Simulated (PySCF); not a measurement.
# CCl₃F: core binding energies at several levels of theory, part 3 of 4

PySCF 2.14.0. Atoms count from 0. Earlier steps stand in the parts before.

### Step 11. Core holes by ΔSCF: SCAN, X2C

Job settings and geometry (Å):

```
{"job": {"kind": "xps", "basis": "pcX-1"}, "charge": 0, "multiplicity": 1}
F      0.132129     0.655705    -1.233961
C      0.013648     0.027713    -0.071598
Cl     1.222264     0.672586     1.043688
Cl    -1.613070     0.307878     0.558031
Cl     0.279958    -1.699699    -0.332733
```

Method: delta-SCF UKS SCAN, pcX-1 on the ionised atom, pcseg-1 elsewhere, spin-free X2C.

The log of the run:

```text
ground state, core basis on atom 0 (F), 92 functions
  cycle   1  E = -1522.30578915  |g| = 7.49e-01
  cycle   2  E = -1521.93694365  |g| = 1.59e+00
  cycle   3  E = -1522.41475665  |g| = 7.31e-02
  cycle   4  E = -1522.41550173  |g| = 4.87e-02
  cycle   5  E = -1522.41595968  |g| = 1.74e-02
  cycle   6  E = -1522.41601891  |g| = 1.76e-03
  cycle   7  E = -1522.41601954  |g| = 4.18e-04
  E(ground) = -1522.42478980 Eh
hole in F 1s of atom 0
  cycle   1  E = -1496.00071754  |g| = 2.57e+00
  cycle   2  E = -1495.42017506  |g| = 2.37e+00
  cycle   3  E = -1496.51729958  |g| = 8.36e-01
  cycle   4  E = -1496.72198368  |g| = 5.93e-01
  cycle   5  E = -1496.88418166  |g| = 4.79e-02
  cycle   6  E = -1496.88493419  |g| = 1.91e-02
  cycle   7  E = -1496.88512752  |g| = 2.61e-03
  cycle   8  E = -1496.88513094  |g| = 7.36e-04
  cycle   9  E = -1496.88513123  |g| = 2.32e-04
  E(ion) = -1496.89678370 Eh   <S^2> = 0.7571   hole on atom = 1.000   binding energy = 694.652 eV
ground state, core basis on atom 1 (C), 92 functions
  cycle   1  E = -1522.41857839  |g| = 3.51e-02
  cycle   2  E = -1522.41833162  |g| = 4.57e-02
  cycle   3  E = -1522.41872970  |g| = 1.16e-02
  cycle   4  E = -1522.41876023  |g| = 3.27e-03
  cycle   5  E = -1522.41876267  |g| = 1.72e-03
  cycle   6  E = -1522.41876606  |g| = 9.22e-05
  E(ground) = -1522.42390781 Eh
hole in C 1s of atom 1
  cycle   1  E = -1510.90066565  |g| = 1.52e+00
  cycle   2  E = -1507.70358668  |g| = 3.00e+00
  cycle   3  E = -1511.25664514  |g| = 6.90e-01
  cycle   4  E = -1511.37090128  |g| = 5.42e-01
  cycle   5  E = -1511.47116461  |g| = 1.41e-01
  cycle   6  E = -1511.47875431  |g| = 1.70e-02
  cycle   7  E = -1511.47892747  |g| = 6.44e-03
  cycle   8  E = -1511.47896999  |g| = 3.18e-03
  cycle   9  E = -1511.47898306  |g| = 1.55e-03
  cycle  10  E = -1511.47898800  |g| = 4.86e-04
  E(ion) = -1511.47564618 Eh   <S^2> = 0.7924   hole on atom = 1.000   binding energy = 297.917 eV
ground state, core basis on atom 2 (Cl), 104 functions
  cycle   1  E = -1522.59686444  |g| = 3.14e-01
  cycle   2  E = -1522.59677996  |g| = 4.76e-02
  cycle   3  E = -1522.59601048  |g| = 7.17e-02
  cycle   4  E = -1522.59712039  |g| = 9.20e-03
  cycle   5  E = -1522.59713222  |g| = 2.71e-03
  cycle   6  E = -1522.59713253  |g| = 4.81e-04
  E(ground) = -1522.59149442 Eh
hole in Cl 1s of atom 2
  cycle   1  E = -1417.35406488  |g| = 5.47e+00
  cycle   2  E = -1417.64800494  |g| = 2.22e+00
  cycle   3  E = -1418.01841938  |g| = 1.05e+00
  cycle   4  E = -1418.48775218  |g| = 4.85e-01
  cycle   5  E = -1418.58087683  |g| = 1.80e-01
  cycle   6  E = -1418.59459965  |g| = 3.64e-02
  cycle   7  E = -1418.59529100  |g| = 8.90e-03
  cycle   8  E = -1418.59532653  |g| = 4.98e-03
  cycle   9  E = -1418.59533670  |g| = 2.16e-03
  cycle  10  E = -1418.59533689  |g| = 4.20e-04
  E(ion) = -1418.59574014 Eh   <S^2> = 0.7530   hole on atom = 1.000   binding energy = 2829.869 eV
hole in Cl 2p of atom 2
  cycle   1  E = -1514.48699750  |g| = 1.70e+00
  cycle   2  E = -1514.31408322  |g| = 1.37e+00
  cycle   3  E = -1514.77213069  |g| = 5.63e-01
  cycle   4  E = -1514.92795837  |g| = 2.04e-01
  cycle   5  E = -1514.94446212  |g| = 6.71e-02
  cycle   6  E = -1514.94684891  |g| = 9.58e-03
  cycle   7  E = -1514.94687699  |g| = 6.85e-03
  cycle   8  E = -1514.94689587  |g| = 1.93e-03
  cycle   9  E = -1514.94689585  |g| = 2.51e-04
  E(ion) = -1514.94753111 Eh   <S^2> = 0.7521   hole on atom = 1.001   binding energy = 208.003 eV
  2p3/2 = 207.377 eV   2p1/2 = 209.021 eV
```

It took 4.9 s on 1 thread of Intel Xeon 6975P-C, shared host; peak memory 0.35 GiB.

The holes in one table. −ε is the ground-state orbital energy:

```csv
hole,stands for,environment,ΔSCF (eV; 2p as the shell's mean),−ε (eV),⟨S²⟩,measured (eV)
F1s on F0,F0,fluorine on an sp3 carbon,694.65,668.3,0.757,–
C1s on C1,C1,fully substituted sp3 carbon bonded to 3 Cl and F,297.92,281.0,0.792,–
Cl1s on Cl2,"Cl2, Cl3, Cl4",chlorine bonded to C,2829.87,2764.9,0.753,2829.30
Cl2p on Cl2,"Cl2, Cl3, Cl4",chlorine bonded to C,207.93,194.6,0.752,–
```

Measured: gas; Cunha, Hait, Kang, Mao, Head-Gordon, J. Phys. Chem. Lett. 2022, 13, 3438 (arXiv:2111.08405).

Each hole run stands for the others of its class of like atoms.

With the spin-orbit splitting: Cl2 2p3/2 207.38, 2p1/2 209.02 eV. The table gives each 2p level as the mean over the whole 2p shell (two parts 2p3/2, one part 2p1/2), which differs a little from the single hole in the log.

### Step 12. Core holes by ΔSCF: SCAN, X2C

Settings changed since step 11:

```diff
@@ -1,2 +1,2 @@
-{"job": {"kind": "xps", "basis": "pcX-1"}, "charge": 0, "multiplicity": 1}
+{"job": {"kind": "xps", "basis": "cc-pCVTZ"}, "charge": 0, "multiplicity": 1}
 F      0.132129     0.655705    -1.233961
```

With the program's defaults for keys left out, this is: delta-SCF UKS SCAN, cc-pCVTZ on the ionised atom, pcseg-1 elsewhere, spin-free X2C.

The log of the run:

```text
ground state, core basis on atom 0 (F), 111 functions
  cycle   1  E = -1522.36572973  |g| = 7.46e-01
  cycle   2  E = -1521.99651939  |g| = 1.59e+00
  cycle   3  E = -1522.47420928  |g| = 6.83e-02
  cycle   4  E = -1522.47482231  |g| = 4.76e-02
  cycle   5  E = -1522.47527234  |g| = 1.79e-02
  cycle   6  E = -1522.47533416  |g| = 1.91e-03
  cycle   7  E = -1522.47533510  |g| = 4.74e-04
  E(ground) = -1522.48437277 Eh
hole in F 1s of atom 0
  cycle   1  E = -1496.05449437  |g| = 2.58e+00
  cycle   2  E = -1495.46657817  |g| = 2.38e+00
  cycle   3  E = -1496.57992295  |g| = 8.39e-01
  cycle   4  E = -1496.77697492  |g| = 6.07e-01
  cycle   5  E = -1496.94625642  |g| = 4.94e-02
  cycle   6  E = -1496.94703817  |g| = 2.00e-02
  cycle   7  E = -1496.94724850  |g| = 2.85e-03
  cycle   8  E = -1496.94725247  |g| = 7.97e-04
  cycle   9  E = -1496.94725169  |g| = 2.72e-04
  E(ion) = -1496.95918089 Eh   <S^2> = 0.7574   hole on atom = 1.000   binding energy = 694.576 eV
ground state, core basis on atom 1 (C), 111 functions
  cycle   1  E = -1522.45335827  |g| = 1.04e-01
  cycle   2  E = -1522.44857797  |g| = 1.94e-01
  cycle   3  E = -1522.45512868  |g| = 1.25e-02
  cycle   4  E = -1522.45514811  |g| = 7.53e-03
  cycle   5  E = -1522.45516227  |g| = 1.12e-03
  cycle   6  E = -1522.45516066  |g| = 1.35e-04
  E(ground) = -1522.45999610 Eh
hole in C 1s of atom 1
  cycle   1  E = -1510.93517795  |g| = 1.51e+00
  cycle   2  E = -1507.57987084  |g| = 3.08e+00
  cycle   3  E = -1511.29561447  |g| = 6.81e-01
  cycle   4  E = -1511.39811912  |g| = 5.57e-01
  cycle   5  E = -1511.50442539  |g| = 1.39e-01
  cycle   6  E = -1511.51173842  |g| = 1.99e-02
  cycle   7  E = -1511.51194735  |g| = 7.51e-03
  cycle   8  E = -1511.51200170  |g| = 3.56e-03
  cycle   9  E = -1511.51201775  |g| = 1.85e-03
  cycle  10  E = -1511.51202093  |g| = 7.09e-04
  cycle  11  E = -1511.51202462  |g| = 3.33e-04
  E(ion) = -1511.50903692 Eh   <S^2> = 0.7955   hole on atom = 1.000   binding energy = 297.991 eV
ground state, core basis on atom 2 (Cl), 123 functions
  cycle   1  E = -1522.48260327  |g| = 1.56e-01
  cycle   2  E = -1522.48276182  |g| = 4.63e-02
  cycle   3  E = -1522.48286339  |g| = 2.69e-02
  cycle   4  E = -1522.48297828  |g| = 9.07e-03
  cycle   5  E = -1522.48299139  |g| = 1.57e-03
  cycle   6  E = -1522.48299560  |g| = 5.94e-04
  cycle   7  E = -1522.48299582  |g| = 1.10e-04
  E(ground) = -1522.47718026 Eh
hole in Cl 1s of atom 2
  cycle   1  E = -1417.30284394  |g| = 5.20e+00
  cycle   2  E = -1416.47606267  |g| = 2.50e+00
  cycle   3  E = -1416.80589315  |g| = 1.68e+00
  cycle   4  E = -1418.52423308  |g| = 1.68e-01
  cycle   5  E = -1418.53020456  |g| = 9.81e-02
  cycle   6  E = -1418.53305848  |g| = 6.12e-02
  cycle   7  E = -1418.53418432  |g| = 1.91e-02
  cycle   8  E = -1418.53433028  |g| = 4.00e-03
  cycle   9  E = -1418.53433567  |g| = 1.91e-03
  cycle  10  E = -1418.53433638  |g| = 1.36e-03
  cycle  11  E = -1418.53433768  |g| = 4.45e-04
  E(ion) = -1418.53550789 Eh   <S^2> = 0.7536   hole on atom = 1.000   binding energy = 2828.397 eV
hole in Cl 2p of atom 2
  cycle   1  E = -1514.37516878  |g| = 1.73e+00
  cycle   2  E = -1513.08956961  |g| = 1.76e+00
  cycle   3  E = -1514.37280944  |g| = 8.61e-01
  cycle   4  E = -1514.80723519  |g| = 2.44e-01
  cycle   5  E = -1514.82584252  |g| = 1.64e-01
  cycle   6  E = -1514.83816284  |g| = 2.63e-02
  cycle   7  E = -1514.83836623  |g| = 1.27e-02
  cycle   8  E = -1514.83842268  |g| = 5.78e-03
  cycle   9  E = -1514.83842957  |g| = 1.35e-03
  cycle  10  E = -1514.83843235  |g| = 4.39e-04
  E(ion) = -1514.83780750 Eh   <S^2> = 0.7522   hole on atom = 1.001   binding energy = 207.878 eV
  2p3/2 = 207.295 eV   2p1/2 = 208.925 eV
```

Run time: 6.9 s. Hardware: 1 thread of Intel Xeon 6975P-C, shared host; peak memory 0.37 GiB.

Binding energies by hole, beside the orbital energy of the ground state; the difference holds orbital relaxation and, for a density functional, its self-interaction error:

```csv
hole,stands for,environment,ΔSCF (eV; 2p as the shell's mean),−ε (eV),⟨S²⟩,measured (eV)
F1s on F0,F0,fluorine on an sp3 carbon,694.58,668.5,0.757,–
C1s on C1,C1,fully substituted sp3 carbon bonded to 3 Cl and F,297.99,281.1,0.796,–
Cl1s on Cl2,"Cl2, Cl3, Cl4",chlorine bonded to C,2828.40,2763.1,0.754,2829.30
Cl2p on Cl2,"Cl2, Cl3, Cl4",chlorine bonded to C,207.84,194.6,0.752,–
```

Measured: gas; Cunha, Hait, Kang, Mao, Head-Gordon, J. Phys. Chem. Lett. 2022, 13, 3438 (arXiv:2111.08405).

Each hole run stands for the others of its class of like atoms.

With the spin-orbit splitting: Cl2 2p3/2 207.30, 2p1/2 208.93 eV. The table gives each 2p level as the mean over the whole 2p shell (two parts 2p3/2, one part 2p1/2), which differs a little from the single hole in the log.

### Step 13. Core holes by ΔSCF: SCAN, X2C

Settings changed since step 12:

```diff
@@ -1,2 +1,2 @@
-{"job": {"kind": "xps", "basis": "cc-pCVTZ"}, "charge": 0, "multiplicity": 1}
+{"job": {"kind": "xps", "basis": "def2-TZVP"}, "charge": 0, "multiplicity": 1}
 F      0.132129     0.655705    -1.233961
```

Method: delta-SCF UKS SCAN, def2-TZVP on the ionised atom, pcseg-1 elsewhere, spin-free X2C.

The log of the run:

```text
ground state, core basis on atom 0 (F), 99 functions
  cycle   1  E = -1522.37129080  |g| = 7.35e-01
  cycle   2  E = -1522.00821529  |g| = 1.57e+00
  cycle   3  E = -1522.47822305  |g| = 6.59e-02
  cycle   4  E = -1522.47881484  |g| = 4.67e-02
  cycle   5  E = -1522.47924527  |g| = 1.73e-02
  cycle   6  E = -1522.47930690  |g| = 1.67e-03
  cycle   7  E = -1522.47930913  |g| = 4.58e-04
  E(ground) = -1522.48804041 Eh
hole in F 1s of atom 0
  cycle   1  E = -1496.05528288  |g| = 2.46e+00
  cycle   2  E = -1495.50339378  |g| = 2.15e+00
  cycle   3  E = -1496.51882775  |g| = 8.80e-01
  cycle   4  E = -1496.79193082  |g| = 5.46e-01
  cycle   5  E = -1496.92689914  |g| = 5.41e-02
  cycle   6  E = -1496.92790486  |g| = 1.91e-02
  cycle   7  E = -1496.92810251  |g| = 2.77e-03
  cycle   8  E = -1496.92810491  |g| = 7.55e-04
  cycle   9  E = -1496.92810604  |g| = 2.64e-04
  E(ion) = -1496.94028265 Eh   <S^2> = 0.7568   hole on atom = 1.000   binding energy = 695.190 eV
ground state, core basis on atom 1 (C), 99 functions
  cycle   1  E = -1522.45251252  |g| = 1.09e-01
  cycle   2  E = -1522.44756318  |g| = 2.01e-01
  cycle   3  E = -1522.45440946  |g| = 1.23e-02
  cycle   4  E = -1522.45443273  |g| = 5.79e-03
  cycle   5  E = -1522.45444613  |g| = 1.00e-03
  cycle   6  E = -1522.45444376  |g| = 1.19e-04
  E(ground) = -1522.45938027 Eh
hole in C 1s of atom 1
  cycle   1  E = -1510.93659137  |g| = 1.49e+00
  cycle   2  E = -1507.69125667  |g| = 2.88e+00
  cycle   3  E = -1511.23419821  |g| = 7.45e-01
  cycle   4  E = -1511.40353681  |g| = 5.18e-01
  cycle   5  E = -1511.49103142  |g| = 1.47e-01
  cycle   6  E = -1511.49907886  |g| = 1.85e-02
  cycle   7  E = -1511.49927538  |g| = 7.66e-03
  cycle   8  E = -1511.49933635  |g| = 3.60e-03
  cycle   9  E = -1511.49935457  |g| = 1.78e-03
  cycle  10  E = -1511.49935954  |g| = 6.16e-04
  cycle  11  E = -1511.49936077  |g| = 2.67e-04
  E(ion) = -1511.49645045 Eh   <S^2> = 0.7932   hole on atom = 1.000   binding energy = 298.317 eV
ground state, core basis on atom 2 (Cl), 101 functions
  cycle   1  E = -1522.44840816  |g| = 4.23e-02
  cycle   2  E = -1522.44834912  |g| = 3.61e-02
  cycle   3  E = -1522.44858750  |g| = 1.76e-02
  cycle   4  E = -1522.44866011  |g| = 3.75e-03
  cycle   5  E = -1522.44865759  |g| = 9.41e-04
  cycle   6  E = -1522.44865987  |g| = 3.27e-04
  E(ground) = -1522.44232224 Eh
hole in Cl 1s of atom 2
  cycle   1  E = -1417.19591178  |g| = 3.72e+00
  cycle   2  E = -1416.33878974  |g| = 2.10e+00
  cycle   3  E = -1417.13463773  |g| = 1.35e+00
  cycle   4  E = -1418.26802054  |g| = 2.12e-01
  cycle   5  E = -1418.26780984  |g| = 2.18e-01
  cycle   6  E = -1418.29017815  |g| = 3.87e-02
  cycle   7  E = -1418.29078621  |g| = 1.45e-02
  cycle   8  E = -1418.29086043  |g| = 7.12e-03
  cycle   9  E = -1418.29088004  |g| = 1.61e-03
  cycle  10  E = -1418.29087972  |g| = 5.17e-04
  cycle  11  E = -1418.29087839  |g| = 2.10e-04
  E(ion) = -1418.29378401 Eh   <S^2> = 0.7528   hole on atom = 1.000   binding energy = 2834.026 eV
hole in Cl 2p of atom 2
  cycle   1  E = -1514.32977533  |g| = 1.62e+00
  cycle   2  E = -1513.06262595  |g| = 1.66e+00
  cycle   3  E = -1514.32639434  |g| = 8.50e-01
  cycle   4  E = -1514.74958003  |g| = 2.39e-01
  cycle   5  E = -1514.77081223  |g| = 1.49e-01
  cycle   6  E = -1514.78147118  |g| = 2.44e-02
  cycle   7  E = -1514.78168469  |g| = 1.25e-02
  cycle   8  E = -1514.78174167  |g| = 5.13e-03
  cycle   9  E = -1514.78174612  |g| = 9.52e-04
  cycle  10  E = -1514.78174953  |g| = 2.75e-04
  E(ion) = -1514.78222547 Eh   <S^2> = 0.7519   hole on atom = 1.001   binding energy = 208.442 eV
  2p3/2 = 207.833 eV   2p1/2 = 209.456 eV
```

Run time: 5.7 s. Hardware: 1 thread of Intel Xeon 6975P-C, shared host; peak memory 0.37 GiB.

Binding energies by hole, beside the orbital energy of the ground state; the difference holds orbital relaxation and, for a density functional, its self-interaction error:

```csv
hole,stands for,environment,ΔSCF (eV; 2p as the shell's mean),−ε (eV),⟨S²⟩,measured (eV)
F1s on F0,F0,fluorine on an sp3 carbon,695.19,668.7,0.757,–
C1s on C1,C1,fully substituted sp3 carbon bonded to 3 Cl and F,298.32,281.0,0.793,–
Cl1s on Cl2,"Cl2, Cl3, Cl4",chlorine bonded to C,2834.03,2765.6,0.753,2829.30
Cl2p on Cl2,"Cl2, Cl3, Cl4",chlorine bonded to C,208.37,194.8,0.752,–
```

Measured: gas; Cunha, Hait, Kang, Mao, Head-Gordon, J. Phys. Chem. Lett. 2022, 13, 3438 (arXiv:2111.08405).

Each hole run stands for the others of its class of like atoms.

With the spin-orbit splitting: Cl2 2p3/2 207.83, 2p1/2 209.46 eV. The table gives each 2p level as the mean over the whole 2p shell (two parts 2p3/2, one part 2p1/2), which differs a little from the single hole in the log.

### Step 14. Core-electron binding energies: SCAN, X2C

Settings changed since step 13:

```diff
@@ -1,2 +1,2 @@
-{"job": {"kind": "xps", "basis": "def2-TZVP"}, "charge": 0, "multiplicity": 1}
+{"job": {"kind": "xps", "basis": "unc-def2-TZVP"}, "charge": 0, "multiplicity": 1}
 F      0.132129     0.655705    -1.233961
```

Method: delta-SCF UKS SCAN, unc-def2-TZVP on the ionised atom, pcseg-1 elsewhere, spin-free X2C.

The log of the run:

```text
ground state, core basis on atom 0 (F), 114 functions
  cycle   1  E = -1522.37804927  |g| = 7.46e-01
  cycle   2  E = -1522.01258654  |g| = 1.59e+00
  cycle   3  E = -1522.48575512  |g| = 6.77e-02
  cycle   4  E = -1522.48634718  |g| = 4.84e-02
  cycle   5  E = -1522.48681216  |g| = 1.80e-02
  cycle   6  E = -1522.48687395  |g| = 1.96e-03
  cycle   7  E = -1522.48687523  |g| = 4.99e-04
  E(ground) = -1522.49560822 Eh
hole in F 1s of atom 0
  cycle   1  E = -1496.06141057  |g| = 2.58e+00
  cycle   2  E = -1495.47533091  |g| = 2.40e+00
  cycle   3  E = -1496.59590182  |g| = 8.36e-01
  cycle   4  E = -1496.78413367  |g| = 6.18e-01
  cycle   5  E = -1496.95951159  |g| = 4.55e-02
  cycle   6  E = -1496.96017574  |g| = 2.11e-02
  cycle   7  E = -1496.96040946  |g| = 2.81e-03
  cycle   8  E = -1496.96041221  |g| = 8.28e-04
  cycle   9  E = -1496.96041338  |g| = 2.59e-04
  E(ion) = -1496.97278361 Eh   <S^2> = 0.7575   hole on atom = 1.000   binding energy = 694.511 eV
ground state, core basis on atom 1 (C), 114 functions
  cycle   1  E = -1522.45522844  |g| = 1.56e-01
  cycle   2  E = -1522.45007580  |g| = 2.05e-01
  cycle   3  E = -1522.45677359  |g| = 5.04e-02
  cycle   4  E = -1522.45717049  |g| = 1.77e-02
  cycle   5  E = -1522.45723938  |g| = 2.66e-03
  cycle   6  E = -1522.45724325  |g| = 1.90e-04
  E(ground) = -1522.46200700 Eh
hole in C 1s of atom 1
  cycle   1  E = -1510.93627328  |g| = 1.52e+00
  cycle   2  E = -1507.55940263  |g| = 3.11e+00
  cycle   3  E = -1511.30425251  |g| = 6.79e-01
  cycle   4  E = -1511.40066355  |g| = 5.61e-01
  cycle   5  E = -1511.50852015  |g| = 1.40e-01
  cycle   6  E = -1511.51569891  |g| = 2.03e-02
  cycle   7  E = -1511.51591893  |g| = 7.87e-03
  cycle   8  E = -1511.51597369  |g| = 3.78e-03
  cycle   9  E = -1511.51599477  |g| = 2.01e-03
  cycle  10  E = -1511.51600095  |g| = 7.64e-04
  cycle  11  E = -1511.51600026  |g| = 3.14e-04
  E(ion) = -1511.51270413 Eh   <S^2> = 0.7966   hole on atom = 1.000   binding energy = 297.946 eV
ground state, core basis on atom 2 (Cl), 127 functions
  cycle   1  E = -1522.61688034  |g| = 3.44e-01
  cycle   2  E = -1522.61704272  |g| = 5.52e-02
  cycle   3  E = -1522.61693777  |g| = 4.63e-02
  cycle   4  E = -1522.61728664  |g| = 1.70e-02
  cycle   5  E = -1522.61734703  |g| = 3.78e-03
  cycle   6  E = -1522.61735386  |g| = 1.10e-03
  cycle   7  E = -1522.61735027  |g| = 2.44e-04
  E(ground) = -1522.61125744 Eh
hole in Cl 1s of atom 2
  cycle   1  E = -1417.37719425  |g| = 5.47e+00
  cycle   2  E = -1416.54096164  |g| = 2.57e+00
  cycle   3  E = -1416.50473055  |g| = 1.85e+00
  cycle   4  E = -1418.60165994  |g| = 2.10e-01
  cycle   5  E = -1418.60005281  |g| = 1.99e-01
  cycle   6  E = -1418.61484615  |g| = 8.53e-02
  cycle   7  E = -1418.61810981  |g| = 1.49e-02
  cycle   8  E = -1418.61823068  |g| = 4.88e-03
  cycle   9  E = -1418.61823361  |g| = 2.63e-03
  cycle  10  E = -1418.61823951  |g| = 1.15e-03
  cycle  11  E = -1418.61823734  |g| = 4.13e-04
  E(ion) = -1418.61881755 Eh   <S^2> = 0.7532   hole on atom = 1.000   binding energy = 2829.778 eV
hole in Cl 2p of atom 2
  cycle   1  E = -1514.50988656  |g| = 1.71e+00
  cycle   2  E = -1513.20773285  |g| = 1.80e+00
  cycle   3  E = -1514.52587094  |g| = 8.46e-01
  cycle   4  E = -1514.94263883  |g| = 2.46e-01
  cycle   5  E = -1514.96057485  |g| = 1.66e-01
  cycle   6  E = -1514.97315766  |g| = 2.65e-02
  cycle   7  E = -1514.97336584  |g| = 1.30e-02
  cycle   8  E = -1514.97341995  |g| = 6.20e-03
  cycle   9  E = -1514.97343337  |g| = 1.23e-03
  cycle  10  E = -1514.97343484  |g| = 3.39e-04
  E(ion) = -1514.97317204 Eh   <S^2> = 0.7523   hole on atom = 1.001   binding energy = 207.843 eV
  2p3/2 = 207.234 eV   2p1/2 = 208.884 eV
```

Run time: 6.6 s. Hardware: 1 thread of Intel Xeon 6975P-C, shared host; peak memory 0.41 GiB.

Binding energies by hole, beside the orbital energy of the ground state; the difference holds orbital relaxation and, for a density functional, its self-interaction error:

```csv
hole,stands for,environment,ΔSCF (eV; 2p as the shell's mean),−ε (eV),⟨S²⟩,measured (eV)
F1s on F0,F0,fluorine on an sp3 carbon,694.51,668.7,0.757,–
C1s on C1,C1,fully substituted sp3 carbon bonded to 3 Cl and F,297.95,281.1,0.797,–
Cl1s on Cl2,"Cl2, Cl3, Cl4",chlorine bonded to C,2829.78,2764.7,0.753,2829.30
Cl2p on Cl2,"Cl2, Cl3, Cl4",chlorine bonded to C,207.78,194.6,0.752,–
```

Measured: gas; Cunha, Hait, Kang, Mao, Head-Gordon, J. Phys. Chem. Lett. 2022, 13, 3438 (arXiv:2111.08405).

Each hole run stands for the others of its class of like atoms.

With the spin-orbit splitting: Cl2 2p3/2 207.23, 2p1/2 208.88 eV. The table gives each 2p level as the mean over the whole 2p shell (two parts 2p3/2, one part 2p1/2), which differs a little from the single hole in the log.

[end of part 3 of 4]
